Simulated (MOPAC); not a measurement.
Job for MOPAC: AM1 on C2H3N (SMILES CC#N).

```
AM1 1SCF PRECISE CHARGE=0 THREADS=1
C2H3N

C     -0.28641491 1     0.48113615 1     5.35599881 1
C     -0.17655682 1     0.20074012 1     3.93470178 1
N     -0.08914837 1    -0.02153158 1     2.81219262 1
H     -0.48580953 1     1.54120085 1     5.51334125 1
H     -1.10065078 1    -0.09991404 1     5.78928534 1
H      0.64317423 1     0.21778310 1     5.86081117 1
```

Output:

```
*******************************************************************************
 **                                                                           **
 **                              MOPAC v23.2.5                                **
 **                                                                           **
 *******************************************************************************
 ** MOPAC's Digital Object Identifier: https://doi.org/10.5281/zenodo.6511958 **
 **                                                                           **
 ** Please cite the open-source release paper for use of this MOPAC version:  **
 ** J. E. Moussa and J. J. P. Stewart (2026)                                  **
 ** MOPAC: An open-source semiempirical molecular orbital program             **
 ** J. Open Source Softw., 11(119), 8025, https://doi.org/10.21105/joss.08025 **
 *******************************************************************************

                              AM1 CALCULATION RESULTS

 *******************************************************************************
 *  AM1        - The AM1 Hamiltonian to be used
 *
 *
 *
 *                 CHARGE ON SYSTEM = 0
 *
 *
 *
 *  PRECISE    - TIGHTER CRITERIA TO BE USED
 *  1SCF       - DO 1 SCF AND THEN STOP
 *  THREADS=1  - MULTI-THREADING NOT USED
 *  T=         - A TIME OF 172800.0 SECONDS REQUESTED
 *  DUMP=N     - RESTART FILE WRITTEN EVERY 7200.0 SECONDS REQUESTED
 *******************************************************************************
AM1 1SCF PRECISE CHARGE=0 THREADS=1
 C2H3N

   ATOM   CHEMICAL          X               Y               Z
  NUMBER   SYMBOL      (ANGSTROMS)     (ANGSTROMS)     (ANGSTROMS)

     1       C         -0.28641491  *   0.48113615  *   5.35599881  *
     2       C         -0.17655682  *   0.20074012  *   3.93470178  *
     3       N         -0.08914837  *  -0.02153158  *   2.81219262  *
     4       H         -0.48580953  *   1.54120085  *   5.51334125  *
     5       H         -1.10065078  *  -0.09991404  *   5.78928534  *
     6       H          0.64317423  *   0.21778310  *   5.86081117  *



          CARTESIAN COORDINATES

    NO.       ATOM           X           Y           Z

     1         C         -0.2864      0.4811      5.3560
     2         C         -0.1766      0.2007      3.9347
     3         N         -0.0891     -0.0215      2.8122
     4         H         -0.4858      1.5412      5.5133
     5         H         -1.1007     -0.0999      5.7893
     6         H          0.6432      0.2178      5.8608

  H: (AM1): M.J.S. DEWAR ET AL, J. AM. CHEM. SOC. 107 3902-3909 (1985)
  C: (AM1): M.J.S. DEWAR ET AL, J. AM. CHEM. SOC. 107 3902-3909 (1985)
  N: (AM1): M.J.S. DEWAR ET AL, J. AM. CHEM. SOC. 107 3902-3909 (1985)

           Empirical Formula: C2 H3 N  =     6 atoms



      MOLECULAR POINT GROUP   :   C3v


      RHF CALCULATION, NO. OF DOUBLY OCCUPIED LEVELS = 8


 -------------------------------------------------------------------------------
 AM1 1SCF PRECISE CHARGE=0 THREADS=1
 C2H3N



     1SCF WAS SPECIFIED, SO BFGS WAS NOT USED
     SCF FIELD WAS ACHIEVED


                              AM1 CALCULATION
                                                       MOPAC v23.2.5 Linux




          FINAL HEAT OF FORMATION =         20.84663 KCAL/MOL =      87.22229 KJ/MOL


          COSMO AREA              =         81.47 SQUARE ANGSTROMS
          COSMO VOLUME            =         61.80 CUBIC ANGSTROMS

          IONIZATION POTENTIAL    =         12.661313 EV
          HOMO LUMO ENERGIES (EV) =        -12.661  1.771
          NO. OF FILLED LEVELS    =          8
          MOLECULAR WEIGHT        =         41.0524         POINT GROUP:  C3v

          MOLECULAR DIMENSIONS (Angstroms)

            Atom       Atom       Distance
            H     4    N     3     3.14574
            H     5    H     6     1.77397
            N     3    H     5     1.45232


          SCF CALCULATIONS        =          1





   ATOM   CHEMICAL          X               Y               Z
  NUMBER   SYMBOL      (ANGSTROMS)     (ANGSTROMS)     (ANGSTROMS)

     1       C         -0.28641491  *   0.48113615  *   5.35599881  *
     2       C         -0.17655682  *   0.20074012  *   3.93470178  *
     3       N         -0.08914837  *  -0.02153158  *   2.81219262  *
     4       H         -0.48580953  *   1.54120085  *   5.51334125  *
     5       H         -1.10065078  *  -0.09991404  *   5.78928534  *
     6       H          0.64317423  *   0.21778310  *   5.86081117  *

                             CARTESIAN COORDINATES

   1    C       -0.286414910     0.481136150     5.355998810
   2    C       -0.176556820     0.200740120     3.934701780
   3    N       -0.089148370    -0.021531580     2.812192620
   4    H       -0.485809530     1.541200850     5.513341250
   5    H       -1.100650780    -0.099914040     5.789285340
   6    H        0.643174230     0.217783100     5.860811170


           Empirical Formula: C2 H3 N  =     6 atoms



      MOLECULAR POINT GROUP   :   C3v


                  EIGENVALUES
 -37.24468 -31.27334 -18.59803 -15.56995 -15.56963 -13.69070 -12.66179 -12.66131
   1.77096   1.77104   3.07851   3.98906   3.98976   4.26268   6.62256


              NET ATOMIC CHARGES AND DIPOLE CONTRIBUTIONS

  ATOM NO.   TYPE          CHARGE      No. of ELECS.   s-Pop       p-Pop
    1          C          -0.126602        4.1266     1.18764     2.93896
    2          C          -0.143785        4.1438     1.28353     2.86026
    3          N          -0.048950        5.0489     1.81765     3.23130
    4          H           0.106466        0.8935     0.89353
    5          H           0.106460        0.8935     0.89354
    6          H           0.106411        0.8936     0.89359
 DIPOLE           X         Y         Z       TOTAL
 POINT-CHG.    -0.165     0.422     2.140     2.187
 HYBRID        -0.051     0.130     0.657     0.671
 SUM           -0.216     0.552     2.797     2.859


          ATOMIC ORBITAL ELECTRON POPULATIONS

     Atom    s        px        py        pz
    1  C   1.18764   1.04239   1.03636   0.86020
    2  C   1.28353   0.95569   0.95548   0.94908
    3  N   1.81765   1.06366   1.06490   1.10274
    4  H   0.89353
    5  H   0.89354
    6  H   0.89359

 **********************
 *                    *
 * JOB ENDED NORMALLY *
 *                    *
 **********************




 == MOPAC DONE ==
```

The run finished.

Cost: roughly 0.03 core-seconds.
